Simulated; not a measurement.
# AlO+ (triplet): wave-function methods side by side, 6-31G

How much of the correlation energy of AlO+ (triplet) does each wave-function method recover here?

Method: 6-31G, core rule «outside noble gas», up to 6 orbitals frozen; program: unnamed code, Gaussian basis.

To be run: UHF; CCSD(T) on ROHF; CCSD(T) on UHF; BCCD(T) on ROHF; CISD; CCSDT(Q) on ROHF; CCSDT(Q) on UHF; CISDTQ; CCSDTQ on ROHF; CCSDTQ on UHF; Full CI.

18 further runs of the same task are left out: 5 for a known fault of the program, 5 that didn't finish, 8 set aside as unsound or not needed.

### 1 The geometry

The geometry is a PBE0/def2-TZVP stationary point (not a proven minimum) of the parent state, kept for this charge and spin.

2 atoms, charge 1, spin multiplicity 3.

Atoms are counted from 1 here; the program's logs count them from 0.

Bond lengths: Al1–O2 1.620 Å.

Geometry (Å):

```
atom    x (Å)    y (Å)    z (Å)
 Al1  0.00000  0.00000  0.00000
  O2  0.00000  0.00000  1.62000
```

In the tables R marks a restricted open-shell determinant and U an unrestricted one; energies count from the table's Hartree-Fock row.

### 2 UHF

File in.yaml:

```yaml
crystal:
  periodic: [false, false, false]
  atoms:
    - {symbol: Al, position_ang: [0.000000, 0.000000, 0.000000]}
    - {symbol: O, position_ang: [0.000000, 0.000000, 1.620001]}
basis:
  gaussian: {orbitals: 6-31G}
total_charge: 1
magnetization: {spin_polarized: true, initial_magnetization: 2}
hamiltonian: {xc: hf}
output: {orbitals: {seedname: orbitals}}
```

Command:

```bash
dft run in.yaml --threads 1 --pin off --events-out ev --progress --plain --max-ram 2393MiB
```

The log of the run:

```text
Functional definition: HF
  name "HF"
  cite "Fock, Z. Phys. 61, 126 (1930) doi:10.1007/BF01340294"
  parent pbe
  exchange = exact_x
  correlation = 0
214 factors; integrals over basis functions are off by at most 1.3e-4 eV
mean field evaluation 1: about -8603.3404 eV, gradient 3.5e1 eV
mean field evaluation 2: about -8603.4617 eV, gradient 3.4e1 eV
mean field evaluation 4: about -8609.0624 eV, gradient 2.0e0 eV
mean field evaluation 8: about -8609.1879 eV, gradient 1.4e-1 eV
mean field evaluation 16: about -8588.7212 eV, gradient 3.9e1 eV
mean field evaluation 32: about -8607.9507 eV, gradient 1.4e0 eV
mean field evaluation 64: about -8607.3403 eV, gradient 4.7e0 eV
mean field evaluation 96: about -8609.1880 eV, gradient 1.4e-1 eV
mean field -8609.18822258 eV, -316.3818316624 hartree, gradient 2.9e-5 eV, S^2 2.011596; 0 other end points of the search recorded, 0 dependent functions left out
reference -8609.18822258 eV, -316.3818316624 hartree; 11, 9 occupied and 11, 13 virtual orbitals, 214 factors
Total energy: -8609.18822258 eV, -316.3818316624 hartree
```

Wall time 0.18 s (1 thread of Arm Neoverse V1, shared host).

From the report: ⟨S²⟩ of the determinant 2.012 (pure triplet: 2.00).

### 3 CCSD(T) on ROHF

File in.yaml:

```yaml
crystal:
  periodic: [false, false, false]
  atoms:
    - {symbol: Al, position_ang: [0.000000, 0.000000, 0.000000]}
    - {symbol: O, position_ang: [0.000000, 0.000000, 1.620001]}
basis:
  gaussian: {orbitals: 6-31G}
total_charge: 1
magnetization: {spin_polarized: false, initial_magnetization: 2}
correlation: {method: ccsd_t, electrons: outside_noble_gas}
output: {forces: true}
```

The command is unchanged.

The log of the run:

```text
Functional definition: HF
  name "HF"
  cite "Fock, Z. Phys. 61, 126 (1930) doi:10.1007/BF01340294"
  parent pbe
  exchange = exact_x
  correlation = 0
214 factors; integrals over basis functions are off by at most 1.3e-4 eV
mean field evaluation 1: about -8603.4550 eV, gradient 4.6e1 eV
mean field evaluation 2: about -8603.5542 eV, gradient 4.5e1 eV
mean field evaluation 4: about -8608.6801 eV, gradient 7.6e0 eV
mean field evaluation 8: about -8609.1061 eV, gradient 1.2e0 eV
mean field evaluation 16: about -8609.1155 eV, gradient 1.7e-6 eV
mean field evaluation 32: about -8606.5961 eV, gradient 8.3e-3 eV
mean field evaluation 64: about -8606.5150 eV, gradient 3.0e0 eV
mean field evaluation 96: about -8606.5961 eV, gradient 8.0e-2 eV
mean field evaluation 128: about -8604.2699 eV, gradient 9.2e0 eV
mean field evaluation 160: about -8604.1723 eV, gradient 2.0e0 eV
mean field evaluation 192: about -8607.8244 eV, gradient 2.8e0 eV
mean field evaluation 224: about -8609.1155 eV, gradient 4.2e-4 eV
mean field evaluation 256: about -8599.6718 eV, gradient 9.0e-2 eV
mean field evaluation 288: about -8602.0886 eV, gradient 6.7e-3 eV
mean field -8609.11549453 eV, -316.3791589559 hartree, gradient 1.7e-6 eV, S^2 2.000000; 9 other end points of the search recorded, 0 dependent functions left out
mean field evaluation 320: about -8609.0624 eV, gradient 2.0e0 eV
mean field evaluation 352: about -8607.9710 eV, gradient 1.3e-4 eV
determinant -8609.11549453 eV, -316.3791589559 hartree, with singles and doubles -8612.19729114 eV, -316.4924128925 hartree
determinant -8607.94111683 eV, -316.3360013714 hartree, with singles and doubles -8610.95897977 eV, -316.4469057889 hartree
determinant -8606.59613254 eV, -316.2865741106 hartree, with singles and doubles -8609.30502122 eV, -316.3861239333 hartree
6 core orbitals not correlated: weight in the atoms' cores, before any rotation towards them, 1.000 or more for the frozen orbitals, at most 0.000 for the correlated occupied ones
reference -8609.11549453 eV, -316.3791589559 hartree; 5, 3 occupied and 11, 13 virtual orbitals, 214 factors
second order -2.77519153 eV of doubles, -0.02875306 eV of singles
cycle   1  -3.08301565 eV  change   -1.2e-3 eV  update   1.5e-3
cycle   2  -3.08438679 eV  change   -1.4e-3 eV  update   1.1e-3
cycle   3  -3.08424135 eV  change    1.5e-4 eV  update   4.7e-4
cycle   4  -3.08449473 eV  change   -2.5e-4 eV  update   2.3e-4
cycle   5  -3.08466504 eV  change   -1.7e-4 eV  update   8.7e-5
cycle   6  -3.08478303 eV  change   -1.2e-4 eV  update   2.6e-5
cycle   7  -3.08479275 eV  change   -9.7e-6 eV  update   6.3e-6
cycle   8  -3.08479290 eV  change   -1.5e-7 eV  update   2.5e-6
cycle   9  -3.08479257 eV  change    3.2e-7 eV  update   1.1e-6
cycle  10  -3.08479265 eV  change   -8.0e-8 eV  update   5.2e-7
perturbative correction -0.08932616 eV, -0.0032826759 hartree
the calculation of the forces begins
Total energy: -8612.28961335 eV, -316.4958056709 hartree
Atom 0 at     0.000000     0.000000     0.000000 Å, force     0.000000    -0.000000    -7.298264 eV/Å
Atom 1 at     0.000000     0.000000     1.620001 Å, force     0.000000     0.000000     7.298264 eV/Å
Dipole moment:    -0.000000     0.000000    -0.952176 e Å
```

Run time: 0.81 s. Hardware: 1 thread of Arm Neoverse V1, shared host.

From the report: correlation -3.1741 eV; T1 0.038; largest double amplitude 0.05.

### 4 CCSD(T) on UHF

Edit in.yaml of step 3 so:

```diff
@@ -8,3 +8,3 @@
 total_charge: 1
-magnetization: {spin_polarized: false, initial_magnetization: 2}
+magnetization: {spin_polarized: true, initial_magnetization: 2}
 correlation: {method: ccsd_t, electrons: outside_noble_gas}
```

The command is unchanged.

The log of the run:

```text
Functional definition: HF
  name "HF"
  cite "Fock, Z. Phys. 61, 126 (1930) doi:10.1007/BF01340294"
  parent pbe
  exchange = exact_x
  correlation = 0
214 factors; integrals over basis functions are off by at most 1.3e-4 eV
mean field evaluation 1: about -8603.3404 eV, gradient 3.5e1 eV
mean field evaluation 2: about -8603.4617 eV, gradient 3.4e1 eV
mean field evaluation 4: about -8609.0624 eV, gradient 2.0e0 eV
mean field evaluation 8: about -8609.1879 eV, gradient 1.4e-1 eV
mean field evaluation 16: about -8609.1882 eV, gradient 2.8e-6 eV
mean field evaluation 32: about -8603.4927 eV, gradient 1.5e0 eV
mean field evaluation 64: about -8603.7147 eV, gradient 5.9e-4 eV
mean field evaluation 96: about -8603.7590 eV, gradient 3.0e-1 eV
mean field evaluation 128: about -8608.0756 eV, gradient 7.6e-1 eV
mean field evaluation 160: about -8600.3527 eV, gradient 1.8e1 eV
mean field evaluation 192: about -8594.8435 eV, gradient 2.0e1 eV
mean field evaluation 224: about -8605.6669 eV, gradient 6.4e0 eV
mean field evaluation 256: about -8603.9566 eV, gradient 7.4e-1 eV
mean field evaluation 288: about -8601.1643 eV, gradient 1.0e1 eV
mean field evaluation 320: about -8604.6564 eV, gradient 5.9e0 eV
mean field evaluation 352: about -8603.2898 eV, gradient 3.0e-2 eV
mean field evaluation 384: about -8602.2814 eV, gradient 5.0e0 eV
mean field evaluation 416: about -8601.5045 eV, gradient 6.4e-1 eV
mean field evaluation 448: about -8602.1069 eV, gradient 1.1e-1 eV
mean field evaluation 480: about -8601.3549 eV, gradient 1.1e0 eV
mean field evaluation 512: about -8603.6264 eV, gradient 2.3e0 eV
mean field evaluation 544: about -8603.5825 eV, gradient 1.0e0 eV
mean field evaluation 576: about -8602.9554 eV, gradient 1.6e1 eV
mean field evaluation 608: about -8609.1882 eV, gradient 1.9e-4 eV
mean field evaluation 640: about -8602.5442 eV, gradient 3.2e-2 eV
mean field evaluation 672: about -8603.1507 eV, gradient 1.3e0 eV
mean field -8609.18822258 eV, -316.3818316624 hartree, gradient 2.8e-6 eV, S^2 2.011596; 12 other end points of the search recorded, 0 dependent functions left out
determinant -8609.18822258 eV, -316.3818316624 hartree, with singles and doubles -8612.20340869 eV, -316.4926377082 hartree
determinant -8607.97100517 eV, -316.3370997477 hartree, with singles and doubles -8610.96048355 eV, -316.4469610519 hartree
determinant -8606.66589460 eV, -316.2891378189 hartree, with singles and doubles -8609.30669077 eV, -316.3861852881 hartree
determinant -8603.97966563 eV, -316.1904207249 hartree, with singles and doubles -8607.06100625 eV, -316.3036579043 hartree
determinant -8603.71473703 eV, -316.1806847786 hartree, with singles and doubles -8606.79476205 eV, -316.2938736102 hartree
6 core orbitals not correlated: weight in the atoms' cores, before any rotation towards them, 1.000 or more for the frozen orbitals, at most 0.000 for the correlated occupied ones
reference -8609.18822258 eV, -316.3818316624 hartree; 5, 3 occupied and 11, 13 virtual orbitals, 214 factors
second order -2.74588724 eV of doubles, -0.00000000 eV of singles
cycle   1  -3.01602884 eV  change   -8.4e-4 eV  update   1.3e-3
cycle   2  -3.01712696 eV  change   -1.1e-3 eV  update   9.4e-4
cycle   3  -3.01701042 eV  change    1.2e-4 eV  update   3.7e-4
cycle   4  -3.01719375 eV  change   -1.8e-4 eV  update   1.7e-4
cycle   5  -3.01733860 eV  change   -1.4e-4 eV  update   5.7e-5
cycle   6  -3.01740370 eV  change   -6.5e-5 eV  update   1.8e-5
cycle   7  -3.01740655 eV  change   -2.9e-6 eV  update   6.3e-6
cycle   8  -3.01740474 eV  change    1.8e-6 eV  update   2.7e-6
cycle   9  -3.01740341 eV  change    1.3e-6 eV  update   1.1e-6
cycle  10  -3.01740306 eV  change    3.4e-7 eV  update   5.3e-7
perturbative correction -0.08354613 eV, -0.0030702635 hartree
the calculation of the forces begins
Total energy: -8612.28917177 eV, -316.4957894432 hartree
Atom 0 at     0.000000     0.000000     0.000000 Å, force    -0.000000     0.000000    -7.285971 eV/Å
Atom 1 at     0.000000     0.000000     1.620001 Å, force     0.000000    -0.000000     7.285971 eV/Å
Dipole moment:     0.000000     0.000000    -0.953976 e Å
```

It took 1.1 s on 1 thread of Arm Neoverse V1, shared host.

From the report: ⟨S²⟩ of the determinant 2.012 (pure triplet: 2.00); correlation -3.1009 eV; T1 0.029; largest double amplitude 0.05.

### 5 BCCD(T) on ROHF

File in.yaml:

```yaml
crystal:
  periodic: [false, false, false]
  atoms:
    - {symbol: Al, position_ang: [0.000000, 0.000000, 0.000000]}
    - {symbol: O, position_ang: [0.000000, 0.000000, 1.620001]}
basis:
  gaussian: {orbitals: 6-31G}
total_charge: 1
magnetization: {spin_polarized: false, initial_magnetization: 2}
correlation: {method: bccd_t, electrons: outside_noble_gas}
```

The command is unchanged.

The log of the run:

```text
Functional definition: HF
  name "HF"
  cite "Fock, Z. Phys. 61, 126 (1930) doi:10.1007/BF01340294"
  parent pbe
  exchange = exact_x
  correlation = 0
214 factors; integrals over basis functions are off by at most 1.3e-4 eV
mean field evaluation 1: about -8603.4550 eV, gradient 4.6e1 eV
mean field evaluation 2: about -8603.5542 eV, gradient 4.5e1 eV
mean field evaluation 4: about -8608.6801 eV, gradient 7.6e0 eV
mean field evaluation 8: about -8609.1061 eV, gradient 1.2e0 eV
mean field evaluation 16: about -8609.1155 eV, gradient 1.7e-6 eV
mean field evaluation 32: about -8606.5961 eV, gradient 8.3e-3 eV
mean field evaluation 64: about -8606.5150 eV, gradient 3.0e0 eV
mean field evaluation 96: about -8606.5961 eV, gradient 8.0e-2 eV
mean field evaluation 128: about -8604.2699 eV, gradient 9.2e0 eV
mean field evaluation 160: about -8604.1723 eV, gradient 2.0e0 eV
mean field evaluation 192: about -8607.8244 eV, gradient 2.8e0 eV
mean field evaluation 224: about -8609.1155 eV, gradient 4.2e-4 eV
mean field evaluation 256: about -8599.6718 eV, gradient 9.0e-2 eV
mean field evaluation 288: about -8602.0886 eV, gradient 6.7e-3 eV
mean field -8609.11549453 eV, -316.3791589559 hartree, gradient 1.7e-6 eV, S^2 2.000000; 9 other end points of the search recorded, 0 dependent functions left out
mean field evaluation 320: about -8609.0624 eV, gradient 2.0e0 eV
mean field evaluation 352: about -8607.9710 eV, gradient 1.3e-4 eV
determinant -8609.11549453 eV, -316.3791589559 hartree, with singles and doubles -8612.19729114 eV, -316.4924128925 hartree
determinant -8607.94111683 eV, -316.3360013714 hartree, with singles and doubles -8610.95897977 eV, -316.4469057889 hartree
determinant -8606.59613254 eV, -316.2865741106 hartree, with singles and doubles -8609.30502122 eV, -316.3861239333 hartree
6 core orbitals not correlated: weight in the atoms' cores, before any rotation towards them, 1.000 or more for the frozen orbitals, at most 0.000 for the correlated occupied ones
reference -8609.11549453 eV, -316.3791589559 hartree; 5, 3 occupied and 11, 13 virtual orbitals, 214 factors
second order -2.77519153 eV of doubles, -0.02875306 eV of singles
cycle   1  -3.05887261 eV  change    2.3e-2 eV  update   2.1e-2
cycle   2  -3.05572150 eV  change    3.2e-3 eV  update   5.6e-3
cycle   3  -3.05886794 eV  change   -3.1e-3 eV  update   2.8e-3
cycle   4  -3.05691916 eV  change    1.9e-3 eV  update   1.3e-3
cycle   5  -3.05729609 eV  change   -3.8e-4 eV  update   8.1e-4
cycle   6  -3.05737935 eV  change   -8.3e-5 eV  update   3.6e-4
cycle   7  -3.05737032 eV  change    9.0e-6 eV  update   1.4e-4
cycle   8  -3.05737299 eV  change   -2.7e-6 eV  update   4.7e-5
cycle   9  -3.05737201 eV  change    9.8e-7 eV  update   1.7e-5
cycle  10  -3.05737095 eV  change    1.1e-6 eV  update   6.3e-6
perturbative correction -0.11407499 eV, -0.0041921785 hartree
Total energy: -8612.28694047 eV, -316.4957074445 hartree
```

Run time: 0.78 s. Hardware: 1 thread of Arm Neoverse V1, shared host.

From the report: correlation -3.1714 eV; largest double amplitude 0.05.

### 6 CISD

Edit in.yaml of step 5 so:

```diff
@@ -9,2 +9,2 @@
 magnetization: {spin_polarized: false, initial_magnetization: 2}
-correlation: {method: bccd_t, electrons: outside_noble_gas}
+correlation: {active_space: {ras: {orbitals: [3, 2, 11], electrons: 8, max_holes: 2, max_particles: 2}, fixed_orbitals: true}}
```

Launched as before.

The log of the run:

```text
Functional definition: HF
  name "HF"
  cite "Fock, Z. Phys. 61, 126 (1930) doi:10.1007/BF01340294"
  parent pbe
  exchange = exact_x
  correlation = 0
214 factors; integrals over basis functions are off by at most 1.3e-4 eV
mean field evaluation 1: about -8603.4550 eV, gradient 4.6e1 eV
mean field evaluation 2: about -8603.5542 eV, gradient 4.5e1 eV
mean field evaluation 4: about -8608.6801 eV, gradient 7.6e0 eV
mean field evaluation 8: about -8609.1061 eV, gradient 1.2e0 eV
mean field evaluation 16: about -8609.1155 eV, gradient 1.7e-6 eV
mean field evaluation 32: about -8609.1155 eV, gradient 2.3e-4 eV
mean field evaluation 64: about -8604.3723 eV, gradient 1.7e1 eV
mean field -8609.11549453 eV, -316.3791589559 hartree, gradient 1.7e-6 eV, S^2 2.000000; 8 other end points of the search recorded, 0 dependent functions left out
reference -8609.11549453 eV, -316.3791589559 hartree; 11, 9 occupied and 11, 13 virtual orbitals, 214 factors
state -8612.11029882 eV, -316.4892159835 hartree
Total energy: -8612.11029882 eV, -316.4892159835 hartree
```

Run time: 0.69 s. Hardware: 1 thread of Arm Neoverse V1, shared host.

From the report: 2,762 determinants.

### 7 CCSDT(Q) on ROHF

Edit in.yaml of step 6 so:

```diff
@@ -9,2 +9,2 @@
 magnetization: {spin_polarized: false, initial_magnetization: 2}
-correlation: {active_space: {ras: {orbitals: [3, 2, 11], electrons: 8, max_holes: 2, max_particles: 2}, fixed_orbitals: true}}
+correlation: {method: ccsdt_q, electrons: outside_noble_gas}
```

The command is unchanged.

The log of the run:

```text
Functional definition: HF
  name "HF"
  cite "Fock, Z. Phys. 61, 126 (1930) doi:10.1007/BF01340294"
  parent pbe
  exchange = exact_x
  correlation = 0
390 factors; integrals over basis functions are off by at most 9.7e-8 eV
mean field evaluation 1: about -8603.4456 eV, gradient 4.6e1 eV
mean field evaluation 2: about -8603.5501 eV, gradient 4.5e1 eV
mean field evaluation 4: about -8608.6779 eV, gradient 7.6e0 eV
mean field evaluation 8: about -8609.1062 eV, gradient 1.2e0 eV
mean field evaluation 16: about -8609.1157 eV, gradient 1.8e-6 eV
mean field evaluation 32: about -8606.5963 eV, gradient 8.5e-3 eV
mean field evaluation 64: about -8609.0169 eV, gradient 1.3e0 eV
mean field evaluation 96: about -8606.1134 eV, gradient 1.3e1 eV
mean field evaluation 128: about -8607.9414 eV, gradient 9.9e-4 eV
mean field evaluation 160: about -8603.8345 eV, gradient 1.1e1 eV
mean field evaluation 192: about -8609.1157 eV, gradient 1.9e-4 eV
mean field evaluation 224: about -8609.1157 eV, gradient 1.6e-2 eV
mean field evaluation 256: about -8599.6401 eV, gradient 1.0e0 eV
mean field evaluation 288: about -8602.0887 eV, gradient 1.6e-1 eV
mean field evaluation 320: about -8606.5262 eV, gradient 6.6e-1 eV
mean field -8609.11570859 eV, -316.3791668224 hartree, gradient 1.8e-6 eV, S^2 2.000000; 9 other end points of the search recorded, 0 dependent functions left out
mean field evaluation 352: about -8606.5540 eV, gradient 2.5e0 eV
mean field evaluation 384: about -8608.9397 eV, gradient 3.3e0 eV
determinant -8609.11570859 eV, -316.3791668224 hartree, with singles and doubles -8612.19753675 eV, -316.4924219184 hartree
determinant -8607.94136735 eV, -316.3360105780 hartree, with singles and doubles -8610.95925969 eV, -316.4469160759 hartree
determinant -8606.59634360 eV, -316.2865818669 hartree, with singles and doubles -8609.30526588 eV, -316.3861329245 hartree
6 core orbitals not correlated: weight in the atoms' cores, before any rotation towards them, 1.000 or more for the frozen orbitals, at most 0.000 for the correlated occupied ones
reference -8609.11570859 eV, -316.3791668224 hartree; 5, 3 occupied and 11, 13 virtual orbitals, 390 factors
second order -2.77523083 eV of doubles, -0.02875277 eV of singles
cycle   1  -2.85224751 eV  change   -4.7e-2 eV  update   8.9e-2
cycle   2  -3.01700835 eV  change   -1.6e-1 eV  update   4.9e-2
cycle   3  -3.16021027 eV  change   -1.4e-1 eV  update   3.1e-2
cycle   4  -3.18668006 eV  change   -2.6e-2 eV  update   1.3e-2
cycle   5  -3.18333114 eV  change    3.3e-3 eV  update   8.4e-3
cycle   6  -3.18459921 eV  change   -1.3e-3 eV  update   3.1e-3
cycle   7  -3.19042292 eV  change   -5.8e-3 eV  update   1.9e-3
cycle   8  -3.18999719 eV  change    4.3e-4 eV  update   8.7e-4
cycle   9  -3.18953157 eV  change    4.7e-4 eV  update   4.6e-4
cycle  10  -3.18997444 eV  change   -4.4e-4 eV  update   2.8e-4
cycle  11  -3.19000267 eV  change   -2.8e-5 eV  update   1.7e-4
cycle  12  -3.19000898 eV  change   -6.3e-6 eV  update   1.1e-4
cycle  13  -3.19005566 eV  change   -4.7e-5 eV  update   4.5e-5
cycle  14  -3.19005274 eV  change    2.9e-6 eV  update   2.2e-5
cycle  15  -3.19004738 eV  change    5.4e-6 eV  update   1.3e-5
cycle  16  -3.19005618 eV  change   -8.8e-6 eV  update   8.0e-6
cycle  17  -3.19005990 eV  change   -3.7e-6 eV  update   4.2e-6
cycle  18  -3.19006084 eV  change   -9.4e-7 eV  update   2.4e-6
cycle  19  -3.19006331 eV  change   -2.5e-6 eV  update   1.4e-6
cycle  20  -3.19006355 eV  change   -2.4e-7 eV  update   6.9e-7
perturbative correction -0.00524806 eV, -0.0001928625 hartree
Total energy: -8612.31102019 eV, -316.4965923579 hartree
```

Wall time 3.1 s (1 thread of Arm Neoverse V1, shared host).

From the report: correlation -3.1953 eV; T1 0.038; largest double amplitude 0.06.

(Part 1 of 2 ends here.)
